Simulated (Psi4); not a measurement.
# HNC (hydrogen isocyanide): a chain of runs

Wanted: a structure relaxation (singlet HNC, PBE0/6-31G*), then a single-point energy (doublet CHN+, UPBE0/6-31G*), then a structure relaxation (doublet CHN+, UPBE0/6-31G*), then a single-point energy (singlet HNC, PBE0/6-31G*) of CHN. 

The results are computed with Psi4 1.11.

**The experiment to reproduce.**

NIST CCCBDB quotes, for the gas: dipole moment 3.05 D.

How close the calculation comes is told below.

**1. The molecule**

HNC has 3 atoms, charge 0, and is taken as a singlet. SMILES: `[C-]#[NH+]`. All atoms were displaced at random from a relaxed shape. The run starts from this shape.

Bond lengths: C1–N2 1.182 Å, N2–H3 1.117 Å. Angles: C1–N2–H3 170.5°.

**2. A structure relaxation at PBE0/6-31G(d) (density fitting, Cartesian functions) (run 1)**

File input.dat:

```
memory 1.6 GB

molecule mol {
  C     -0.732156     0.908545    -0.220192
  N     -0.005571     0.018586     0.055652
  H      0.601837    -0.910832     0.174451
}

set basis 6-31G*

result, w = opt("pbe0", return_wfn=True)
```

On the command line:

```bash
$ psi4 input.dat output.dat -n 1
```

output.dat:

```text
[...]
  Running in cs symmetry.
[...]
  Nuclear repulsion =   23.514170695478288
[...]
  Multiplicity = 1
[...]
  Nalpha       = 7
  Nbeta        = 7
[...]
    Number of basis functions: 32
[...]
   @DF-RKS iter   1:   -93.18667896664606   -4.71418e-01   1.63716e-02 ADIIS/DIIS
[...]
   @DF-RKS iter   6:   -93.28125969174178   -7.48912e-12   9.27595e-09 DIIS
[...]
  @DF-RKS Final Energy:   -93.28125969174178
   => Energetics <=
    Nuclear Repulsion Energy =             24.0919702475593098
    One-Electron Energy =                -173.0458855802322660
    Two-Electron Energy =                  65.1398248602290408
    DFT Exchange-Correlation Energy =      -9.4671692192978654
    Empirical Dispersion Energy =           0.0000000000000000
    VV10 Nonlocal Energy =                  0.0000000000000000
    Total Energy =                        -93.2812596917417807
[...]
  -Total Gradient:
     Atom            X                  Y                   Z
    ------   -----------------  -----------------  -----------------
       1       -0.000137786006    -0.000244385237     0.000000000000
       2        0.000024514744     0.000079382834     0.000000000000
       3        0.000110488244     0.000160461003     0.000000000000
[...]
    Final optimized geometry and variables:
    Molecular point group: cs
    Full point group: Cs
    Geometry (in Angstrom), charge = 0, multiplicity = 1:
    C            0.358812919990     0.589342208634     0.000000000000
    N           -0.252005286523    -0.413808411648     0.000000000000
    H           -0.770874247362    -1.267597698803     0.000000000000
    Psi4 run time: 0:00:12.99
[...]
```

The script printed:

```text
Optimizer: Optimization complete!
```

Wall time 15 s (1 thread of Intel Xeon Platinum 8259CL at 2.50GHz (Skylake/Cascade Lake), shared host); peak memory 0.29 GiB.

Step by step:

```csv
step,energy from the first frame kept (eV),largest force (eV/Å)
0,0.0000,4.0914
1,-0.2724,0.6493
2,-0.2759,0.2122
3,-0.2786,0.1131
4,-0.2815,0.1083
5,-0.2815,0.0144
```

After the run. Bond lengths: C1–N2 1.174 Å, N2–H3 0.999 Å. Angles: C1–N2–H3 180.0°.

**3. The doublet cation: a single-point energy at UPBE0/6-31G(d) (density fitting, Cartesian functions) (run 2)**

File chn.inp:

```
memory 1600 MB

molecule {
  1 2
  C     -0.708724     0.926112    -0.183401
  N     -0.022679    -0.004671     0.022501
  H      0.560550    -0.796867     0.196998
}

set {
  basis     6-31G*
  reference uks
}

energy('pbe0')
```

On the command line:

```bash
$ psi4 -n 1 chn.inp chn.out
```

chn.out:

```text
[...]
  Running in cs symmetry.
[...]
  Nuclear repulsion =   24.091970971427049
[...]
  Multiplicity = 2
[...]
  Nalpha       = 7
  Nbeta        = 6
[...]
    Number of basis functions: 32
[...]
   @DF-UKS iter   1:   -92.75131876306602    1.80806e-02   1.80177e-02 DIIS/ADIIS
[...]
   @DF-UKS iter   9:   -92.84342587608626   -1.37715e-09   4.48067e-07 DIIS
[...]
   @S^2 Observed:                7.986892310E-01
[...]
  @DF-UKS Final Energy:   -92.84342587608626
   => Energetics <=
    Nuclear Repulsion Energy =             24.0919709714270489
    One-Electron Energy =                -167.7040560485784511
    Two-Electron Energy =                  59.9656112460521555
    DFT Exchange-Correlation Energy =      -9.1969520449870092
    Empirical Dispersion Energy =           0.0000000000000000
    VV10 Nonlocal Energy =                  0.0000000000000000
    Total Energy =                        -92.8434258760862434
  UHF NO Occupations:
  HONO-2 :    1App 1.9878425
  HONO-1 :    5 Ap 1.9878425
[...]
 Multipole Moments:
 ------------------------------------------------------------------------------------
     Multipole            Electronic (a.u.)      Nuclear  (a.u.)        Total (a.u.)
 ------------------------------------------------------------------------------------
 L = 1.  Multiply by 2.5417464519 to convert [e a0] to [Debye]
 Dipole X            :          0.6205211           -0.7219694           -0.1014483
 Dipole Y            :          1.0194836           -1.1871132           -0.1676295
 Dipole Z            :          0.0000000            0.0000000            0.0000000
 Magnitude           :                                                    0.1959373
[...]
```

Wall time 4.5 s (1 thread of Intel Xeon Platinum 8259CL at 2.50GHz (Skylake/Cascade Lake), shared host); peak memory 0.26 GiB.

**4. The doublet cation: a structure relaxation at UPBE0/6-31G(d) (density fitting, Cartesian functions) (run 3)**

File job.in:

```
memory 1600 mb

molecule {
  1 2
  C     -0.708724     0.926112    -0.183401
  N     -0.022679    -0.004671     0.022501
  H      0.560550    -0.796867     0.196998
  symmetry c1
}

set reference uks

energy_value, wavefunction = optimize('pbe0/6-31G*', return_wfn=True)
```

On the command line:

```bash
$ psi4 -i job.in -o job.out -n 1
```

job.out:

```text
[...]
  Running in c1 symmetry.
[...]
  Nuclear repulsion =   24.091970971427049
[...]
  Multiplicity = 2
[...]
  Nalpha       = 7
  Nbeta        = 6
[...]
    Number of basis functions: 32
[...]
   @DF-UKS iter   1:   -92.75131876307722    1.80806e-02   1.42442e-02 DIIS/ADIIS
[...]
   @DF-UKS iter   7:   -92.84691880674757   -9.63496e-12   6.33218e-09 DIIS
[...]
   @S^2 Observed:                7.870185900E-01
[...]
  @DF-UKS Final Energy:   -92.84691880674757
   => Energetics <=
    Nuclear Repulsion Energy =             24.6113195289834081
    One-Electron Energy =                -168.7275695058395115
    Two-Electron Energy =                  60.4882006011481792
    DFT Exchange-Correlation Energy =      -9.2188694310396286
    Empirical Dispersion Energy =           0.0000000000000000
    VV10 Nonlocal Energy =                  0.0000000000000000
    Total Energy =                        -92.8469188067475386
  UHF NO Occupations:
  HONO-2 :    5  A 1.9907750
  HONO-1 :    6  A 1.9907750
[...]
  -Total Gradient:
     Atom            X                  Y                   Z
    ------   -----------------  -----------------  -----------------
       1       -0.000058987986    -0.000111540090    -0.000000000000
       2        0.000054965099     0.000121277218     0.000000000000
       3        0.000002034689    -0.000012984406     0.000000000000
[...]
    Final optimized geometry and variables:
    Molecular point group: c1
    Full point group: Cs
    Geometry (in Angstrom), charge = 1, multiplicity = 2:
    C            0.348873514304     0.573216162012    -0.000000000000
    N           -0.243266510713    -0.399648812036     0.000000000000
    H           -0.773947058660    -1.272326060990     0.000000000000
    Psi4 run time: 0:00:11.38
[...]
```

On the terminal:

```text
Optimizer: Optimization complete!
```

It took 13 s on 1 thread of Intel Xeon Platinum 8259CL at 2.50GHz (Skylake/Cascade Lake), shared host; peak memory 0.28 GiB.

Step by step:

```csv
step,energy from the first frame kept (eV),largest force (eV/Å)
0,0.0000,5.6113
1,-0.0943,0.5152
2,-0.0950,0.0522
3,-0.0950,0.0069
```

After the run. Bond lengths: C1–N2 1.139 Å, N2–H3 1.021 Å. Angles: C1–N2–H3 180.0°.

**5. The energy at PBE0/6-31G(d) (density fitting, Cartesian functions) (run 4)**

File input.inp:

```
memory 1.6 GB

molecule geom {
  0 1
  C     -0.697608     0.911158    -0.179988
  N     -0.032446     0.008461     0.019498
  H      0.563897    -0.801273     0.198084
}


e_tot = energy("pbe0/6-31G*")
print_variables()
```

On the command line:

```bash
$ psi4 input.inp input.out -n 1
```

input.out:

```text
[...]
  Running in cs symmetry.
[...]
  Nuclear repulsion =   24.611312747934566
[...]
  Multiplicity = 1
[...]
  Nalpha       = 7
  Nbeta        = 7
[...]
    Number of basis functions: 32
[...]
   @DF-RKS iter   1:   -93.18899958987251   -3.77998e-01   1.71753e-02 ADIIS/DIIS
[...]
   @DF-RKS iter   7:   -93.27788262119158   -1.49014e-09   2.21375e-07 DIIS
[...]
    Orbital Energies [Eh]
    ---------------------
    Doubly Occupied:
       1Ap   -14.438378     2Ap   -10.269707     3Ap    -0.978897
       4Ap    -0.676580     5Ap    -0.392130     1App   -0.392130
       6Ap    -0.315678
[...]
  @DF-RKS Final Energy:   -93.27788262119158
   => Energetics <=
    Nuclear Repulsion Energy =             24.6113127479345657
    One-Electron Energy =                -174.0677367488559071
    Two-Electron Energy =                  65.6664291395837125
    DFT Exchange-Correlation Energy =      -9.4878877598539511
    Empirical Dispersion Energy =           0.0000000000000000
    VV10 Nonlocal Energy =                  0.0000000000000000
    Total Energy =                        -93.2778826211915799
[...]
 Multipole Moments:
 ------------------------------------------------------------------------------------
     Multipole            Electronic (a.u.)      Nuclear  (a.u.)        Total (a.u.)
 ------------------------------------------------------------------------------------
 L = 1.  Multiply by 2.5417464519 to convert [e a0] to [Debye]
 Dipole X            :          0.0859472           -0.7245615           -0.6386144
 Dipole Y            :          0.1413497           -1.1917786           -1.0504289
 Dipole Z            :          0.0000000            0.0000000            0.0000000
 Magnitude           :                                                    1.2293206
[...]
```

Wall time 3.6 s (1 thread of Intel Xeon Platinum 8259CL at 2.50GHz (Skylake/Cascade Lake), shared host); peak memory 0.26 GiB.

**6. Summary of results**

| quantity | value |
| --- | --- |
| run 1, PBE0/6-31G*: total energy at the end | -93.28126 Eh |
| run 1, PBE0/6-31G*: dipole moment | 2.96 D |
| run 1, PBE0/6-31G*: HOMO energy | -8.80 eV |
| run 1, PBE0/6-31G*: LUMO energy | 0.99 eV |
| run 1, PBE0/6-31G*: HOMO–LUMO gap | 9.79 eV |
| doublet cation, run 2: total energy | -92.84343 Eh |
| doublet cation, run 2: HOMO energy (highest over α and β) | -20.00 eV |
| doublet cation, run 2: LUMO energy (lowest over α and β) | -14.59 eV |
| doublet cation, run 2: ⟨S²⟩ | 0.799 |
| doublet cation, run 3: total energy at the end | -92.84692 Eh |
| doublet cation, run 3: HOMO energy (highest over α and β) | -20.22 eV |
| doublet cation, run 3: LUMO energy (lowest over α and β) | -14.45 eV |
| doublet cation, run 3: ⟨S²⟩ | 0.787 |
| run 4, PBE0/6-31G*: total energy | -93.27788 Eh |
| run 4, PBE0/6-31G*: dipole moment | 3.12 D |
| run 4, PBE0/6-31G*: HOMO energy | -8.59 eV |
| run 4, PBE0/6-31G*: LUMO energy | 1.39 eV |
| run 4, PBE0/6-31G*: HOMO–LUMO gap | 9.98 eV |
| adiabatic ionisation energy (to the doublet cation, no zero-point term) | 11.819 eV |

What this shows: The adiabatic ionisation energy (to the doublet cation, no zero-point term) is 11.82 eV (1140 kJ/mol). The optimisation (run 1, PBE0/6-31G*) took 6 steps and changed the energy by -0.281 eV. At PBE0/6-31G*: The measured dipole moment is 3.05 D (NIST CCCBDB); the computed value is 0.09 D (3.0 %) too low. The optimisation (doublet cation, run 3) took 4 steps and changed the energy by -0.095 eV.
